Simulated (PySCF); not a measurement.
# CH3F (fluoromethane) at B3LYP/def2-TZVPP

Wanted: a single-point energy of CH3F (fluoromethane). The job is set up through a Python script.

The calculation is run with PySCF 2.14.0.

1 further run of the same task is left out (set aside as unsound or not needed).

### 1 Starting point

CH3F has 5 atoms, charge 0, and is taken as a singlet. SMILES: `CF`. The coordinates come from a PBE0-D4/def2-TZVP relaxation.

Bond lengths: C1–F2 1.376 Å, C1–H3 1.092 Å, C1–H4 1.092 Å, C1–H5 1.092 Å. Angles: F2–C1–H3 109.1°, F2–C1–H4 109.1°, F2–C1–H5 109.1°, H3–C1–H4 109.9°, H3–C1–H5 109.9°, H4–C1–H5 109.9°.

### 2 The energy at B3LYP/def2-TZVPP

mol.xyz

```xyz
5

C     -0.050700     0.032900     0.007800
F      1.094100    -0.710500    -0.168600
H     -0.918700    -0.626900    -0.058000
H     -0.104800     0.796000    -0.772000
H     -0.019800     0.508500     0.990700
```

job.py

```python
from pyscf import gto, dft

mol = gto.M(
    atom='mol.xyz',
    verbose=3,
    charge=0,
    max_memory=1860,
    basis='def2-tzvpp',
)

mf = dft.RKS(mol)
mf.xc = 'b3lyp'
mf.conv_tol = 1e-10
mf.grids.level = 5
mf.kernel()
if not mf.converged:
    mf = mf.newton().run(mf.mo_coeff, mf.mo_occ)

e_tot = mf.e_tot
print(f'total energy: {e_tot:.8f} hartree')
```

Launch:

```console
OMP_NUM_THREADS=1 python job.py
```

Q: Predict the results. Wanted: total energy; dipole moment; HOMO energy; LUMO energy; HOMO–LUMO gap.

**Answer.** As computed:

Level: B3LYP/def2-TZVPP.

| quantity | value |
| --- | --- |
| total energy | -139.80813 Eh |
| dipole moment | 1.80 D |
| HOMO energy | -9.56 eV |
| LUMO energy | 1.29 eV |
| HOMO–LUMO gap | 10.85 eV |

The measured dipole moment is 1.85 D (NIST CCCBDB); the computed value is 0.05 D (2.9 %) too low.

**Sources of the measured values.**

From NIST CCCBDB, for the gas: dipole moment 1.85 D.

Time and hardware: the PySCF run behind this (5 atoms in its input) took 17 s (wall time) on one thread of Arm Neoverse N1. The host was shared with other jobs.
